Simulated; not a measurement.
**The carbon atom (triplet): density functionals in def2-SVP**

Aim: run the carbon atom (triplet) with a set of functionals in one basis and compare levels, spin and time.

The runs use an electronic-structure code, Gaussian basis; def2-SVP, all electrons in the functionals, frozen cores in the correlation of double hybrids and RPA.

To be run: SPW92, PBE, BLYP, revPBE, r2SCAN, B97M-V, PBE0, B3LYP, r2SCANh, r2SCAN0, BHLYP, CAM-B3LYP, wB97X-V, wB97M-V, HSE06, B2PLYP, PBE-QIDH, RPA-PBE.

## (1) The atom

A free atom, in its lowest state of this spin that the program finds.

1 atom, charge 0, spin multiplicity 3.

No dispersion term is added; B97M-V, wB97X-V, wB97M-V hold VV10 nonlocal correlation. B3LYP takes the VWN-RPA correlation. HSE06 is the plane-wave form.

## (2) SPW92 (unrestricted)

in.yaml

```yaml
crystal:
  periodic: [false, false, false]
  atoms:
    - {symbol: C, position_ang: [0.000000, 0.000000, 0.000000]}
basis:
  gaussian: {orbitals: def2-SVP}
magnetization: {spin_polarized: true, initial_magnetization: 2}
hamiltonian: {xc: {name: SPW92}}
```

Run with:

```
dft run in.yaml --threads 1 --pin off --events-out ev --progress --plain --max-ram 2393MiB
```

What it wrote:

```text
Functional definition: SPW92
  name "SPW92"
  cite "Dirac, Proc. Camb. Phil. Soc. 26, 376 (1930) doi:10.1017/S0305004100016108"
  cite "Slater, Phys. Rev. 81, 385 (1951) doi:10.1103/PhysRev.81.385"
  cite "Perdew & Wang, Phys. Rev. B 45, 13244 (1992) doi:10.1103/PhysRevB.45.13244"
  exchange = slater_x
  correlation = pw_c
149 factors; their error is unknown
mean field evaluation 1: about -1018.1100 eV, gradient 4.5e0 eV
mean field evaluation 2: about -1018.1343 eV, gradient 4.5e0 eV
mean field evaluation 4: about -1018.2486 eV, gradient 1.1e0 eV
mean field evaluation 8: about -1018.2462 eV, gradient 2.8e-3 eV
mean field evaluation 16: about -1018.2462 eV, gradient 4.8e-2 eV
mean field -1018.24616310 eV, -37.4198563019 hartree, gradient 1.4e-6 eV, S^2 2.002053; 2 other end points of the search recorded, 0 dependent functions left out
reference -1018.24617441 eV, -37.4198567176 hartree; 4, 2 occupied and 10, 12 virtual orbitals, 149 factors
Total energy: -1018.24617441 eV, -37.4198567176 hartree
```

Wall time 0.15 s (1 thread of Arm Neoverse V1, shared host).

From the report: ⟨S²⟩ of the determinant 2.002 (pure triplet: 2.00).

## (3) PBE (unrestricted)

Changes to in.yaml since step 2:

```diff
@@ -7,2 +7,3 @@
 magnetization: {spin_polarized: true, initial_magnetization: 2}
-hamiltonian: {xc: {name: SPW92}}
+hamiltonian: {xc: {name: PBE}}
+output: {orbitals: {seedname: orbitals}}
```

Same command.

What it wrote:

```text
Functional definition: PBE
  name "PBE"
  cite "Perdew, Burke & Ernzerhof, Phys. Rev. Lett. 77, 3865 (1996) doi:10.1103/PhysRevLett.77.3865"
  parent pbe
  parameter kappa = 0.804
  parameter beta = 0.06672455060314922
  exchange = pbe_x(kappa = kappa, mu = beta*pi^2/3)
  correlation = pbe_c(beta = beta)
149 factors; their error is unknown
mean field evaluation 1: about -1027.1121 eV, gradient 4.8e0 eV
mean field evaluation 2: about -1027.2183 eV, gradient 2.6e0 eV
mean field evaluation 4: about -1027.2713 eV, gradient 2.4e-3 eV
mean field evaluation 8: about -1027.2635 eV, gradient 4.9e-5 eV
mean field evaluation 16: about -1027.1656 eV, gradient 4.5e0 eV
mean field -1027.26348325 eV, -37.7512367051 hartree, gradient 5.0e-5 eV, S^2 2.001906; 2 other end points of the search recorded, 0 dependent functions left out
reference -1027.26349624 eV, -37.7512371826 hartree; 4, 2 occupied and 10, 12 virtual orbitals, 149 factors
Total energy: -1027.26349624 eV, -37.7512371826 hartree
```

Wall time 0.24 s (1 thread of Arm Neoverse V1, shared host).

From the report: ⟨S²⟩ of the determinant 2.002 (pure triplet: 2.00).

## (4) BLYP (unrestricted)

Changes to in.yaml since step 3:

```diff
@@ -7,3 +7,2 @@
 magnetization: {spin_polarized: true, initial_magnetization: 2}
-hamiltonian: {xc: {name: PBE}}
-output: {orbitals: {seedname: orbitals}}
+hamiltonian: {xc: {name: BLYP}}
```

Launched as before.

What it wrote:

```text
Functional definition: BLYP
  name "BLYP"
  cite "Becke, Phys. Rev. A 38, 3098 (1988) doi:10.1103/PhysRevA.38.3098"
  cite "Lee, Yang & Parr, Phys. Rev. B 37, 785 (1988) doi:10.1103/PhysRevB.37.785"
  parameter beta = 0.0042
  parameter a = 0.04918
  parameter b = 0.132
  parameter c = 0.2533
  parameter d = 0.349
  exchange = b88_x(beta = beta)
  correlation = lyp_c(a = a, b = b, c = c, d = d)
149 factors; their error is unknown
mean field evaluation 1: about -1028.4380 eV, gradient 5.0e0 eV
mean field evaluation 2: about -1028.5440 eV, gradient 3.1e0 eV
mean field evaluation 4: about -1028.6170 eV, gradient 1.2e-3 eV
mean field evaluation 8: about -1028.6093 eV, gradient 3.5e-5 eV
mean field evaluation 16: about -1028.5260 eV, gradient 4.1e0 eV
mean field evaluation 32: about -1028.5616 eV, gradient 3.1e0 eV
mean field -1028.60930456 eV, -37.8006947261 hartree, gradient 5.1e-6 eV, S^2 2.002222; 6 other end points of the search recorded, 0 dependent functions left out
reference -1028.60944115 eV, -37.8006997456 hartree; 4, 2 occupied and 10, 12 virtual orbitals, 149 factors
Total energy: -1028.60944115 eV, -37.8006997456 hartree
```

Wall time 0.36 s (1 thread of Arm Neoverse V1, shared host).

From the report: ⟨S²⟩ of the determinant 2.002 (pure triplet: 2.00).

## (5) revPBE (unrestricted)

Changes to in.yaml since step 4:

```diff
@@ -7,2 +7,2 @@
 magnetization: {spin_polarized: true, initial_magnetization: 2}
-hamiltonian: {xc: {name: BLYP}}
+hamiltonian: {xc: {name: revPBE}}
```

The command is unchanged.

What it wrote:

```text
Functional definition: revPBE
  name "revPBE"
  cite "Zhang & Yang, Phys. Rev. Lett. 80, 890 (1998) doi:10.1103/PhysRevLett.80.890"
  cite "Perdew, Burke & Ernzerhof, Phys. Rev. Lett. 77, 3865 (1996) doi:10.1103/PhysRevLett.77.3865"
  parameter kappa = 1.245
  parameter beta = 0.06672455060314922
  exchange = pbe_x(kappa = kappa, mu = beta*pi^2/3)
  correlation = pbe_c(beta = beta)
149 factors; their error is unknown
mean field evaluation 1: about -1028.4761 eV, gradient 4.7e0 eV
mean field evaluation 2: about -1028.5804 eV, gradient 2.4e0 eV
mean field evaluation 4: about -1028.6265 eV, gradient 2.3e-3 eV
mean field evaluation 8: about -1028.6187 eV, gradient 6.6e-5 eV
mean field evaluation 16: about -1028.5168 eV, gradient 4.6e0 eV
mean field -1028.61868351 eV, -37.8010393962 hartree, gradient 6.6e-5 eV, S^2 2.002075; 2 other end points of the search recorded, 0 dependent functions left out
reference -1028.61869967 eV, -37.8010399902 hartree; 4, 2 occupied and 10, 12 virtual orbitals, 149 factors
Total energy: -1028.61869967 eV, -37.8010399902 hartree
```

It took 0.24 s on 1 thread of Arm Neoverse V1, shared host.

From the report: ⟨S²⟩ of the determinant 2.002 (pure triplet: 2.00).

## (6) r2SCAN (unrestricted)

Changes to in.yaml since step 5:

```diff
@@ -7,2 +7,2 @@
 magnetization: {spin_polarized: true, initial_magnetization: 2}
-hamiltonian: {xc: {name: revPBE}}
+hamiltonian: {xc: {name: r2SCAN}}
```

The command is unchanged.

What it wrote:

```text
Functional definition: r2SCAN
  name "r2SCAN"
  cite "Furness, Kaplan, Ning, Perdew & Sun, J. Phys. Chem. Lett. 11, 8208 (2020) doi:10.1021/acs.jpclett.0c02405"
  cite "Furness, Kaplan, Ning, Perdew & Sun, J. Phys. Chem. Lett. 11, 9248 (2020) doi:10.1021/acs.jpclett.0c03077"
  parent r2scan
  parameter k0 = 0.174
  parameter k1 = 0.065
  parameter a1 = 4.9479
  exchange = r2scan_x(k0 = k0, k1 = k1, a1 = a1)
  correlation = r2scan_c
149 factors; their error is unknown
mean field evaluation 1: about -1028.1494 eV, gradient 4.3e0 eV
mean field evaluation 2: about -1028.2428 eV, gradient 1.3e0 eV
mean field evaluation 4: about -1028.2563 eV, gradient 4.3e-3 eV
mean field evaluation 8: about -1028.2473 eV, gradient 9.5e-4 eV
mean field evaluation 16: about -1028.2473 eV, gradient 1.4e-5 eV
mean field -1028.24725811 eV, -37.7873897644 hartree, gradient 1.4e-5 eV, S^2 2.004535; 1 other end points of the search recorded, 0 dependent functions left out
reference -1028.24726255 eV, -37.7873899276 hartree; 4, 2 occupied and 10, 12 virtual orbitals, 149 factors
Total energy: -1028.24726255 eV, -37.7873899276 hartree
```

It took 0.75 s on 1 thread of Arm Neoverse V1, shared host.

From the report: ⟨S²⟩ of the determinant 2.005 (pure triplet: 2.00).

## (7) B97M-V (unrestricted)

Changes to in.yaml since step 6:

```diff
@@ -7,2 +7,2 @@
 magnetization: {spin_polarized: true, initial_magnetization: 2}
-hamiltonian: {xc: {name: r2SCAN}}
+hamiltonian: {xc: {name: B97M-V}}
```

Launched as before.

What it wrote:

```text
Functional definition: B97M-V
  name "B97M-V"
  cite "Mardirossian & Head-Gordon, J. Chem. Phys. 142, 074111 (2015) doi:10.1063/1.4907719"
  cite "Becke, J. Chem. Phys. 107, 8554 (1997) doi:10.1063/1.475007"
  cite "Vydrov & Van Voorhis, J. Chem. Phys. 133, 244103 (2010) doi:10.1063/1.3521275"
  # Of w^i u^j: cxij and so on, Table III.
  parameter cx00 = 1.000
  parameter cx01 = 1.308
  parameter cx02 = 1.901
  parameter cx10 = 0.416
  parameter cx11 = 3.070
  parameter css00 = 1.000
  parameter css02 = -1.855
  parameter css10 = -5.668
  parameter css32 = -20.497
  parameter css42 = -20.364
  parameter cos00 = 1.000
  parameter cos01 = 1.573
  parameter cos03 = -6.298
  parameter cos10 = 2.535
  parameter cos32 = -6.427
  parameter b = 6.0
  parameter c = 0.01
  gx(w, u) = cx00 + cx01*u + cx02*u^2 + (cx10 + cx11*u)*w
  gss(w, u) = css00 + css02*u^2 + css10*w + (css32*w^3 + css42*w^4)*u^2
  gos(w, u) = cos00 + cos01*u + cos03*u^3 + cos10*w + cos32*w^3*u^2
  exchange = spin_sum(e_x_unif_s*gx(b97_w, b97_u_x))
  correlation = spin_sum(e_c_pw_mod_same_spin*gss(b97_w, b97_u_same))
      + integral(e_c_pw_mod_opposite_spin*gos(b97_w_opposite, b97_u_opposite)) + vv10(b, c)
149 factors; their error is unknown
mean field evaluation 1: about -1028.8332 eV, gradient 3.9e0 eV
mean field evaluation 2: about -1028.9098 eV, gradient 1.5e0 eV
mean field evaluation 4: about -1028.9273 eV, gradient 7.8e-3 eV
mean field evaluation 8: about -1028.9208 eV, gradient 2.2e-4 eV
mean field evaluation 16: about -1028.9208 eV, gradient 7.6e-5 eV
mean field -1028.92079871 eV, -37.8121419252 hartree, gradient 5.5e-6 eV, S^2 2.004750; 2 other end points of the search recorded, 0 dependent functions left out
reference -1028.92082086 eV, -37.8121427390 hartree; 4, 2 occupied and 10, 12 virtual orbitals, 149 factors
Total energy: -1028.92082086 eV, -37.8121427390 hartree
```

It took 0.78 s on 1 thread of Arm Neoverse V1, shared host.

From the report: ⟨S²⟩ of the determinant 2.005 (pure triplet: 2.00).

## (8) PBE0 (unrestricted)

Changes to in.yaml since step 7:

```diff
@@ -7,2 +7,3 @@
 magnetization: {spin_polarized: true, initial_magnetization: 2}
-hamiltonian: {xc: {name: B97M-V}}
+hamiltonian: {xc: {name: PBE0}}
+output: {orbitals: {seedname: orbitals}}
```

Launched as before.

What it wrote:

```text
Functional definition: PBE0
  name "PBE0"
  cite "Adamo & Barone, J. Chem. Phys. 110, 6158 (1999) doi:10.1063/1.478522"
  cite "Perdew, Burke & Ernzerhof, Phys. Rev. Lett. 77, 3865 (1996) doi:10.1103/PhysRevLett.77.3865"
  parent pbe
  parameter a = 0.25
  parameter kappa = 0.804
  parameter beta = 0.06672455060314922
  exchange = (1 - a)*pbe_x(kappa = kappa, mu = beta*pi^2/3) + a*exact_x
  correlation = pbe_c(beta = beta)
73 factors; integrals over basis functions are off by at most 1.6e-4 eV
mean field evaluation 1: about -1027.4478 eV, gradient 3.5e0 eV
mean field evaluation 2: about -1027.5158 eV, gradient 8.0e-1 eV
mean field evaluation 4: about -1027.5195 eV, gradient 2.6e-1 eV
mean field evaluation 8: about -1027.5200 eV, gradient 3.0e-5 eV
mean field -1027.51999624 eV, -37.7606633837 hartree, gradient 3.4e-5 eV, S^2 2.002432; 0 other end points of the search recorded, 0 dependent functions left out
reference -1027.52000597 eV, -37.7606637414 hartree; 4, 2 occupied and 10, 12 virtual orbitals, 73 factors
Total energy: -1027.52000597 eV, -37.7606637414 hartree
```

It took 0.15 s on 1 thread of Arm Neoverse V1, shared host.

From the report: ⟨S²⟩ of the determinant 2.002 (pure triplet: 2.00).

## (9) B3LYP (unrestricted)

Changes to in.yaml since step 8:

```diff
@@ -7,3 +7,2 @@
 magnetization: {spin_polarized: true, initial_magnetization: 2}
-hamiltonian: {xc: {name: PBE0}}
-output: {orbitals: {seedname: orbitals}}
+hamiltonian: {xc: {name: B3LYP}}
```

Launched as before.

What it wrote:

```text
Functional definition: B3LYP
  name "B3LYP"
  cite "Stephens, Devlin, Chabalowski & Frisch, J. Phys. Chem. 98, 11623 (1994) doi:10.1021/j100096a001"
  cite "Becke, Phys. Rev. A 38, 3098 (1988) doi:10.1103/PhysRevA.38.3098"
  cite "Lee, Yang & Parr, Phys. Rev. B 37, 785 (1988) doi:10.1103/PhysRevB.37.785"
  cite "Vosko, Wilk & Nusair, Can. J. Phys. 58, 1200 (1980) doi:10.1139/p80-159"
  parameter a0 = 0.2
  parameter ax = 0.72
  parameter ac = 0.81
  exchange = (1 - a0 - ax)*slater_x + ax*b88_x + a0*exact_x
  correlation = (1 - ac)*vwn_rpa_c + ac*lyp_c
73 factors; integrals over basis functions are off by at most 1.6e-4 eV
mean field evaluation 1: about -1028.8871 eV, gradient 3.7e0 eV
mean field evaluation 2: about -1028.9620 eV, gradient 1.2e0 eV
mean field evaluation 4: about -1028.9724 eV, gradient 2.7e-1 eV
mean field evaluation 8: about -1028.9729 eV, gradient 1.3e-5 eV
mean field -1028.97291004 eV, -37.8140569812 hartree, gradient 1.8e-5 eV, S^2 2.002648; 0 other end points of the search recorded, 0 dependent functions left out
reference -1028.97301107 eV, -37.8140606939 hartree; 4, 2 occupied and 10, 12 virtual orbitals, 73 factors
Total energy: -1028.97301107 eV, -37.8140606939 hartree
```

Run time: 0.15 s. Hardware: 1 thread of Arm Neoverse V1, shared host.

From the report: ⟨S²⟩ of the determinant 2.003 (pure triplet: 2.00).

## (10) r2SCANh (unrestricted)

Changes to in.yaml since step 9:

```diff
@@ -7,2 +7,2 @@
 magnetization: {spin_polarized: true, initial_magnetization: 2}
-hamiltonian: {xc: {name: B3LYP}}
+hamiltonian: {xc: {name: r2SCANh}}
```

Launched as before.

What it wrote:

```text
Functional definition: r2SCANh
  name "r2SCANh"
  cite "Bursch, Neugebauer, Ehlert & Grimme, J. Chem. Phys. 156, 134105 (2022) doi:10.1063/5.0086040"
  cite "Furness, Kaplan, Ning, Perdew & Sun, J. Phys. Chem. Lett. 11, 8208 (2020) doi:10.1021/acs.jpclett.0c02405"
  cite "Furness, Kaplan, Ning, Perdew & Sun, J. Phys. Chem. Lett. 11, 9248 (2020) doi:10.1021/acs.jpclett.0c03077"
  parent r2scan
  parameter a = 0.1
  parameter k0 = 0.174
  parameter k1 = 0.065
  parameter a1 = 4.9479
  exchange = (1 - a)*r2scan_x(k0 = k0, k1 = k1, a1 = a1) + a*exact_x
  correlation = r2scan_c
73 factors; integrals over basis functions are off by at most 1.6e-4 eV
mean field evaluation 1: about -1028.1691 eV, gradient 4.1e0 eV
mean field evaluation 2: about -1028.2526 eV, gradient 9.5e-1 eV
mean field evaluation 4: about -1028.2590 eV, gradient 6.1e-3 eV
mean field evaluation 8: about -1028.2572 eV, gradient 1.1e-3 eV
mean field -1028.25721566 eV, -37.7877556976 hartree, gradient 1.3e-5 eV, S^2 2.004596; 0 other end points of the search recorded, 0 dependent functions left out
reference -1028.25721971 eV, -37.7877558467 hartree; 4, 2 occupied and 10, 12 virtual orbitals, 73 factors
Total energy: -1028.25721971 eV, -37.7877558467 hartree
```

It took 0.51 s on 1 thread of Arm Neoverse V1, shared host.

From the report: ⟨S²⟩ of the determinant 2.005 (pure triplet: 2.00).

## (11) r2SCAN0 (unrestricted)

Changes to in.yaml since step 10:

```diff
@@ -7,2 +7,2 @@
 magnetization: {spin_polarized: true, initial_magnetization: 2}
-hamiltonian: {xc: {name: r2SCANh}}
+hamiltonian: {xc: {name: r2SCAN0}}
```

The command is unchanged.

What it wrote:

```text
Functional definition: r2SCAN0
  name "r2SCAN0"
  cite "Bursch, Neugebauer, Ehlert & Grimme, J. Chem. Phys. 156, 134105 (2022) doi:10.1063/5.0086040"
  cite "Furness, Kaplan, Ning, Perdew & Sun, J. Phys. Chem. Lett. 11, 8208 (2020) doi:10.1021/acs.jpclett.0c02405"
  cite "Furness, Kaplan, Ning, Perdew & Sun, J. Phys. Chem. Lett. 11, 9248 (2020) doi:10.1021/acs.jpclett.0c03077"
  parent r2scan
  parameter a = 0.25
  parameter k0 = 0.174
  parameter k1 = 0.065
  parameter a1 = 4.9479
  exchange = (1 - a)*r2scan_x(k0 = k0, k1 = k1, a1 = a1) + a*exact_x
  correlation = r2scan_c
73 factors; integrals over basis functions are off by at most 1.6e-4 eV
mean field evaluation 1: about -1028.1906 eV, gradient 3.9e0 eV
mean field evaluation 2: about -1028.2708 eV, gradient 7.1e-1 eV
mean field evaluation 4: about -1028.2723 eV, gradient 1.9e-1 eV
mean field evaluation 8: about -1028.2726 eV, gradient 6.2e-5 eV
mean field -1028.27256318 eV, -37.7883197088 hartree, gradient 8.7e-5 eV, S^2 2.004688; 0 other end points of the search recorded, 0 dependent functions left out
reference -1028.27256667 eV, -37.7883198369 hartree; 4, 2 occupied and 10, 12 virtual orbitals, 73 factors
Total energy: -1028.27256667 eV, -37.7883198369 hartree
```

It took 0.51 s on 1 thread of Arm Neoverse V1, shared host.

From the report: ⟨S²⟩ of the determinant 2.005 (pure triplet: 2.00).

## (12) BHLYP (unrestricted)

Changes to in.yaml since step 11:

```diff
@@ -7,2 +7,2 @@
 magnetization: {spin_polarized: true, initial_magnetization: 2}
-hamiltonian: {xc: {name: r2SCAN0}}
+hamiltonian: {xc: {name: BHLYP}}
```

Launched as before.

What it wrote:

```text
Functional definition: BHLYP
  name "BHLYP"
  cite "Becke, J. Chem. Phys. 98, 1372 (1993) doi:10.1063/1.464304"
  cite "Becke, Phys. Rev. A 38, 3098 (1988) doi:10.1103/PhysRevA.38.3098"
  cite "Lee, Yang & Parr, Phys. Rev. B 37, 785 (1988) doi:10.1103/PhysRevB.37.785"
  parameter a = 0.5
  exchange = (1 - a)*b88_x + a*exact_x
  correlation = lyp_c
73 factors; integrals over basis functions are off by at most 1.6e-4 eV
mean field evaluation 1: about -1028.5618 eV, gradient 3.5e0 eV
mean field evaluation 2: about -1028.6408 eV, gradient 6.6e-1 eV
mean field evaluation 4: about -1028.6442 eV, gradient 3.9e-2 eV
mean field evaluation 8: about -1028.6442 eV, gradient 1.9e-4 eV
mean field -1028.64417650 eV, -37.8019762463 hartree, gradient 2.3e-6 eV, S^2 2.003442; 0 other end points of the search recorded, 0 dependent functions left out
reference -1028.64424520 eV, -37.8019787709 hartree; 4, 2 occupied and 10, 12 virtual orbitals, 73 factors
Total energy: -1028.64424520 eV, -37.8019787709 hartree
```

It took 0.15 s on 1 thread of Arm Neoverse V1, shared host.

From the report: ⟨S²⟩ of the determinant 2.003 (pure triplet: 2.00).

## (13) CAM-B3LYP (unrestricted)

Changes to in.yaml since step 12:

```diff
@@ -7,2 +7,2 @@
 magnetization: {spin_polarized: true, initial_magnetization: 2}
-hamiltonian: {xc: {name: BHLYP}}
+hamiltonian: {xc: {name: CAM-B3LYP}}
```

Same command.

What it wrote:

```text
Functional definition: CAM-B3LYP
  name "CAM-B3LYP"
  cite "Yanai, Tew & Handy, Chem. Phys. Lett. 393, 51 (2004) doi:10.1016/j.cplett.2004.06.011"
  cite "Iikura, Tsuneda, Yanai & Hirao, J. Chem. Phys. 115, 3540 (2001) doi:10.1063/1.1383587"
  cite "Becke, Phys. Rev. A 38, 3098 (1988) doi:10.1103/PhysRevA.38.3098"
  cite "Lee, Yang & Parr, Phys. Rev. B 37, 785 (1988) doi:10.1103/PhysRevB.37.785"
  cite "Vosko, Wilk & Nusair, Can. J. Phys. 58, 1200 (1980) doi:10.1139/p80-159"
  parameter alpha = 0.19
  parameter beta = 0.46
  parameter omega = 0.33/bohr
  parameter ac = 0.81
  # Exact exchange under (alpha + beta erf(omega r))/r, Becke's under what is left of 1/r.
  exchange = (1 - alpha - beta)*b88_x + beta*b88_x_sr(omega) + alpha*exact_x + beta*exact_x_lr(omega)
  correlation = (1 - ac)*vwn5_c + ac*lyp_c
73 factors; integrals over basis functions are off by at most 1.6e-4 eV
30 factors; integrals over basis functions are off by at most 4.3e-5 eV
mean field evaluation 1: about -1028.2990 eV, gradient 3.1e0 eV
mean field evaluation 2: about -1028.3578 eV, gradient 6.0e-1 eV
mean field evaluation 4: about -1028.3601 eV, gradient 1.6e-1 eV
mean field evaluation 8: about -1028.3603 eV, gradient 9.0e-5 eV
mean field -1028.36025084 eV, -37.7915421709 hartree, gradient 3.6e-6 eV, S^2 2.002491; 0 other end points of the search recorded, 0 dependent functions left out
reference -1028.36029980 eV, -37.7915439701 hartree; 4, 2 occupied and 10, 12 virtual orbitals, 73 factors
Total energy: -1028.36029980 eV, -37.7915439701 hartree
```

Run time: 0.21 s. Hardware: 1 thread of Arm Neoverse V1, shared host.

From the report: ⟨S²⟩ of the determinant 2.002 (pure triplet: 2.00).

## (14) wB97X-V (unrestricted)

Changes to in.yaml since step 13:

```diff
@@ -7,2 +7,2 @@
 magnetization: {spin_polarized: true, initial_magnetization: 2}
-hamiltonian: {xc: {name: CAM-B3LYP}}
+hamiltonian: {xc: {name: wB97X-V}}
```

Launched as before.

What it wrote:

```text
Functional definition: wB97X-V
  name "wB97X-V"
  cite "Mardirossian & Head-Gordon, Phys. Chem. Chem. Phys. 16, 9904 (2014) doi:10.1039/C3CP54374A"
  cite "Becke, J. Chem. Phys. 107, 8554 (1997) doi:10.1063/1.475007"
  cite "Vydrov & Van Voorhis, J. Chem. Phys. 133, 244103 (2010) doi:10.1063/1.3521275"
  parameter omega = 0.3/bohr
  parameter cx = 0.167
  parameter cx1 = 0.603
  parameter cx2 = 1.194
  parameter css0 = 0.556
  parameter css1 = -0.257
  parameter cos0 = 1.219
  parameter cos1 = -1.850
  parameter b = 6.0
  parameter c = 0.01
  exchange = spin_sum(e_x_unif_sr(omega)*poly(b97_u_x, 1 - cx, cx1, cx2)) + cx*exact_x_sr(omega) + exact_x_lr(omega)
  correlation = spin_sum(e_c_pw_same_spin*poly(b97_u_same, css0, css1))
      + integral(e_c_pw_opposite_spin*poly(b97_u_opposite, cos0, cos1)) + vv10(b, c)
73 factors; integrals over basis functions are off by at most 1.6e-4 eV
27 factors; integrals over basis functions are off by at most 1.6e-4 eV
mean field evaluation 1: about -1028.5885 eV, gradient 2.9e0 eV
mean field evaluation 2: about -1028.6421 eV, gradient 6.4e-1 eV
mean field evaluation 4: about -1028.6460 eV, gradient 5.7e-2 eV
mean field evaluation 8: about -1028.6460 eV, gradient 3.3e-4 eV
mean field -1028.64602929 eV, -37.8020443353 hartree, gradient 1.2e-5 eV, S^2 2.002756; 0 other end points of the search recorded, 0 dependent functions left out
reference -1028.64602911 eV, -37.8020443284 hartree; 4, 2 occupied and 10, 12 virtual orbitals, 73 factors
Total energy: -1028.64602911 eV, -37.8020443284 hartree
```

Run time: 0.42 s. Hardware: 1 thread of Arm Neoverse V1, shared host.

From the report: ⟨S²⟩ of the determinant 2.003 (pure triplet: 2.00).

(Continued in part 2 of 2.)
